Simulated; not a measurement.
# AlSiP (singlet): B2PLYP, RKS PBE0, RPA-PBE over vertical spin and charge gaps and displaced geometries, cc-pVDZ

How well do these functionals follow the top wave-function level for AlSiP (singlet) over vertical spin and charge gaps and displaced geometries?

Computed with an electronic-structure code, Gaussian basis. Level: cc-pVDZ, all electrons in the functionals, frozen cores in the correlation of double hybrids and RPA.

To be run: B2PLYP, RKS PBE0, RPA-PBE, at charge 0, singlet; charge 0, triplet; charge 1, doublet; displaced geometry v1; displaced geometry v2 (not every functional at every point).

31 further runs of the same task are left out: 22 that didn't finish, 9 set aside as unsound or not needed.

### 1 The system

The geometry is a PBE0/def2-TZVP stationary point (not a proven minimum).

3 atoms, charge 0, spin multiplicity 1.

Atoms are counted from 1 here; the program's logs count them from 0.

Bond lengths: Al1–Si2 2.588 Å, Si2–P3 1.976 Å. Angles: Al1–Si2–P3 180.0°.

No dispersion term is added.

The geometry shown and the zero of energy belong to the point charge 0, singlet. The yardstick, RCCSD(T), and other wave-function levels (R restricted, U unrestricted, valence and pair active spaces) come from earlier runs.

### 2 B2PLYP, charge 0, singlet

in.yaml

```yaml
crystal:
  periodic: [false, false, false]
  atoms:
    - {symbol: Al, position_ang: [0.000000, 0.000000, 2.384233]}
    - {symbol: Si, position_ang: [0.000000, 0.000000, -0.204167]}
    - {symbol: P, position_ang: [0.000000, 0.000000, -2.180067]}
basis:
  gaussian: {orbitals: cc-pVDZ}
magnetization: {spin_polarized: true, initial_magnetization: 0}
hamiltonian: {xc: {name: B2PLYP}}
correlation: {electrons: outside_noble_gas}
```

Run with:

```bash
$ dft run in.yaml --threads 1 --pin off --events-out ev --progress --plain --max-ram 2393MiB
```

What it wrote:

```text
Functional definition: B2PLYP
  name "B2PLYP"
  cite "Grimme, J. Chem. Phys. 124, 034108 (2006) doi:10.1063/1.2148954"
  cite "Becke, Phys. Rev. A 38, 3098 (1988) doi:10.1103/PhysRevA.38.3098"
  cite "Lee, Yang & Parr, Phys. Rev. B 37, 785 (1988) doi:10.1103/PhysRevB.37.785"
  parameter a = 0.53
  parameter c = 0.27
  exchange = (1 - a)*b88_x + a*exact_x
  correlation = (1 - c)*lyp_c + c*(mp2_os + mp2_ss)
559 factors; integrals over basis functions are off by at most 8.7e-4 eV
mean field evaluation 1: about -23746.0240 eV, gradient 1.6e1 eV
mean field evaluation 2: about -23746.1963 eV, gradient 1.6e1 eV
mean field evaluation 4: about -23748.7098 eV, gradient 1.8e0 eV
mean field evaluation 8: about -23748.7529 eV, gradient 3.0e-1 eV
mean field evaluation 16: about -23748.7539 eV, gradient 3.0e-5 eV
mean field evaluation 32: about -23748.6899 eV, gradient 2.2e0 eV
mean field evaluation 64: about -23748.5943 eV, gradient 1.2e0 eV
mean field -23748.75883090 eV, -872.7507895487 hartree, gradient 5.6e-6 eV, S^2 0.141881; 7 other end points of the search recorded, 0 dependent functions left out
15 core orbitals not correlated: weight in the atoms' cores, before any rotation towards them, 1.000 or more for the frozen orbitals, at most 0.000 for the correlated occupied ones
reference -23748.75896825 eV, -872.7507945962 hartree; 6, 6 occupied and 33, 33 virtual orbitals, 559 factors
second order -8.95945484 eV of doubles, -0.00000000 eV of singles
Total energy: -23751.17802106 eV, -872.8396931472 hartree
```

It took 45 s on 1 thread of Intel Xeon at 2.50GHz, shared host.

From the report: ⟨S²⟩ of the determinant 0.142 (pure singlet: 0.00).

### 3 B2PLYP, charge 0, triplet

in.yaml: that of step 2 with these lines changed.

```diff
@@ -8,3 +8,3 @@
   gaussian: {orbitals: cc-pVDZ}
-magnetization: {spin_polarized: true, initial_magnetization: 0}
+magnetization: {spin_polarized: true, initial_magnetization: 2}
 hamiltonian: {xc: {name: B2PLYP}}
```

Same command.

What it wrote (excerpt; [...] marks lines left out):

```text
Functional definition: B2PLYP
  name "B2PLYP"
  cite "Grimme, J. Chem. Phys. 124, 034108 (2006) doi:10.1063/1.2148954"
  cite "Becke, Phys. Rev. A 38, 3098 (1988) doi:10.1103/PhysRevA.38.3098"
  cite "Lee, Yang & Parr, Phys. Rev. B 37, 785 (1988) doi:10.1103/PhysRevB.37.785"
[...]
559 factors; integrals over basis functions are off by at most 8.7e-4 eV
[...]
mean field -23747.38265921 eV, -872.7002161719 hartree, gradient 1.5e-6 eV, S^2 2.016461; 12 other end points of the search recorded, 0 dependent functions left out
15 core orbitals not correlated: weight in the atoms' cores, before any rotation towards them, 1.000 or more for the frozen orbitals, at most 0.000 for the correlated occupied ones
reference -23747.38279746 eV, -872.7002212524 hartree; 7, 5 occupied and 32, 34 virtual orbitals, 559 factors
second order -7.41680829 eV of doubles, -0.00000000 eV of singles
Total energy: -23749.38533570 eV, -872.7738131753 hartree
```

Wall time 44 s (1 thread of Intel Xeon at 2.50GHz, shared host).

From the report: ⟨S²⟩ of the determinant 2.016 (pure triplet: 2.00).

From charge 0, singlet: +1792.7 meV.

### 4 B2PLYP, charge 1, doublet

in.yaml: that of step 3 with these lines changed.

```diff
@@ -8,3 +8,4 @@
   gaussian: {orbitals: cc-pVDZ}
-magnetization: {spin_polarized: true, initial_magnetization: 2}
+total_charge: 1
+magnetization: {spin_polarized: true, initial_magnetization: 1}
 hamiltonian: {xc: {name: B2PLYP}}
```

The command is unchanged.

What it wrote (excerpt; [...] marks lines left out):

```text
Functional definition: B2PLYP
  name "B2PLYP"
  cite "Grimme, J. Chem. Phys. 124, 034108 (2006) doi:10.1063/1.2148954"
  cite "Becke, Phys. Rev. A 38, 3098 (1988) doi:10.1103/PhysRevA.38.3098"
  cite "Lee, Yang & Parr, Phys. Rev. B 37, 785 (1988) doi:10.1103/PhysRevB.37.785"
[...]
559 factors; integrals over basis functions are off by at most 8.7e-4 eV
[...]
mean field -23741.12221142 eV, -872.4701489590 hartree, gradient 2.0e-6 eV, S^2 0.766754; 9 other end points of the search recorded, 0 dependent functions left out
15 core orbitals not correlated: weight in the atoms' cores, before any rotation towards them, 1.000 or more for the frozen orbitals, at most 0.000 for the correlated occupied ones
reference -23741.12234991 eV, -872.4701540485 hartree; 6, 5 occupied and 33, 34 virtual orbitals, 559 factors
second order -7.28109965 eV of doubles, -0.00000000 eV of singles
Total energy: -23743.08824682 eV, -872.5423994273 hartree
```

Run time: 46 s. Hardware: 1 thread of Intel Xeon at 2.50GHz, shared host.

From the report: ⟨S²⟩ of the determinant 0.767 (pure doublet: 0.75).

From charge 0, singlet: +8089.8 meV.

### 5 B2PLYP, displaced geometry v1

in.yaml

```yaml
crystal:
  periodic: [false, false, false]
  atoms:
    - {symbol: Al, position_ang: [-0.015433, -0.009008, 2.405873]}
    - {symbol: Si, position_ang: [-0.016266, -0.025151, -0.193680]}
    - {symbol: P, position_ang: [0.031698, 0.034159, -2.212193]}
basis:
  gaussian: {orbitals: cc-pVDZ}
magnetization: {spin_polarized: true, initial_magnetization: 0}
hamiltonian: {xc: {name: B2PLYP}}
correlation: {electrons: outside_noble_gas}
```

The command is unchanged.

What it wrote (excerpt; [...] marks lines left out):

```text
Functional definition: B2PLYP
  name "B2PLYP"
  cite "Grimme, J. Chem. Phys. 124, 034108 (2006) doi:10.1063/1.2148954"
  cite "Becke, Phys. Rev. A 38, 3098 (1988) doi:10.1103/PhysRevA.38.3098"
  cite "Lee, Yang & Parr, Phys. Rev. B 37, 785 (1988) doi:10.1103/PhysRevB.37.785"
[...]
559 factors; integrals over basis functions are off by at most 7.9e-4 eV
[...]
mean field -23748.75616600 eV, -872.7506916155 hartree, gradient 4.3e-6 eV, S^2 0.331686; 7 other end points of the search recorded, 0 dependent functions left out
15 core orbitals not correlated: weight in the atoms' cores, before any rotation towards them, 1.000 or more for the frozen orbitals, at most 0.000 for the correlated occupied ones
reference -23748.75630441 eV, -872.7506967020 hartree; 6, 6 occupied and 33, 33 virtual orbitals, 559 factors
second order -8.68826538 eV of doubles, -0.00000000 eV of singles
Total energy: -23751.10213607 eV, -872.8369044252 hartree
```

Run time: 26 s. Hardware: 1 thread of Intel Xeon at 2.50GHz, shared host.

From the report: ⟨S²⟩ of the determinant 0.332 (pure singlet: 0.00).

From charge 0, singlet: +75.9 meV.

### 6 B2PLYP, displaced geometry v2

in.yaml

```yaml
crystal:
  periodic: [false, false, false]
  atoms:
    - {symbol: Al, position_ang: [0.084376, 0.005225, 2.379231]}
    - {symbol: Si, position_ang: [-0.080498, 0.013599, -0.197575]}
    - {symbol: P, position_ang: [-0.003878, -0.018825, -2.181656]}
basis:
  gaussian: {orbitals: cc-pVDZ}
magnetization: {spin_polarized: true, initial_magnetization: 0}
hamiltonian: {xc: {name: B2PLYP}}
correlation: {electrons: outside_noble_gas}
```

Same command.

What it wrote (excerpt; [...] marks lines left out):

```text
Functional definition: B2PLYP
  name "B2PLYP"
  cite "Grimme, J. Chem. Phys. 124, 034108 (2006) doi:10.1063/1.2148954"
  cite "Becke, Phys. Rev. A 38, 3098 (1988) doi:10.1103/PhysRevA.38.3098"
  cite "Lee, Yang & Parr, Phys. Rev. B 37, 785 (1988) doi:10.1103/PhysRevB.37.785"
[...]
559 factors; integrals over basis functions are off by at most 8.5e-4 eV
[...]
mean field -23748.76086026 eV, -872.7508641261 hartree, gradient 8.9e-6 eV, S^2 0.191696; 7 other end points of the search recorded, 0 dependent functions left out
15 core orbitals not correlated: weight in the atoms' cores, before any rotation towards them, 1.000 or more for the frozen orbitals, at most 0.000 for the correlated occupied ones
reference -23748.76099735 eV, -872.7508691642 hartree; 6, 6 occupied and 33, 33 virtual orbitals, 559 factors
second order -8.88683364 eV of doubles, -0.00000000 eV of singles
Total energy: -23751.16044243 eV, -872.8390471446 hartree
```

Wall time 43 s (1 thread of Intel Xeon at 2.50GHz, shared host).

From the report: ⟨S²⟩ of the determinant 0.192 (pure singlet: 0.00).

From charge 0, singlet: +17.6 meV.

### 7 RKS PBE0, charge 0, singlet

in.yaml

```yaml
crystal:
  periodic: [false, false, false]
  atoms:
    - {symbol: Al, position_ang: [0.000000, 0.000000, 2.384233]}
    - {symbol: Si, position_ang: [0.000000, 0.000000, -0.204167]}
    - {symbol: P, position_ang: [0.000000, 0.000000, -2.180067]}
basis:
  gaussian: {orbitals: cc-pVDZ}
hamiltonian: {xc: {name: PBE0}}
```

Launched as before.

What it wrote:

```text
Functional definition: PBE0
  name "PBE0"
  cite "Adamo & Barone, J. Chem. Phys. 110, 6158 (1999) doi:10.1063/1.478522"
  cite "Perdew, Burke & Ernzerhof, Phys. Rev. Lett. 77, 3865 (1996) doi:10.1103/PhysRevLett.77.3865"
  parent pbe
  parameter a = 0.25
  parameter kappa = 0.804
  parameter beta = 0.06672455060314922
  exchange = (1 - a)*pbe_x(kappa = kappa, mu = beta*pi^2/3) + a*exact_x
  correlation = pbe_c(beta = beta)
559 factors; integrals over basis functions are off by at most 8.7e-4 eV
mean field evaluation 1: about -23748.4095 eV, gradient 2.4e1 eV
mean field evaluation 2: about -23695.8566 eV, gradient 9.7e1 eV
mean field evaluation 4: about -23751.0279 eV, gradient 7.9e0 eV
mean field evaluation 8: about -23751.3509 eV, gradient 3.9e-1 eV
mean field evaluation 16: about -23751.3517 eV, gradient 2.0e-5 eV
mean field -23751.35174396 eV, -872.8460773460 hartree, gradient 2.0e-5 eV, S^2 0.000000; 0 other end points of the search recorded, 0 dependent functions left out
reference -23751.35176694 eV, -872.8460781906 hartree; 21, 21 occupied and 33, 33 virtual orbitals, 559 factors
Total energy: -23751.35176694 eV, -872.8460781906 hartree
```

Run time: 6.5 s. Hardware: 1 thread of Intel Xeon at 2.50GHz, shared host.

(Part 1 of 2 ends here.)
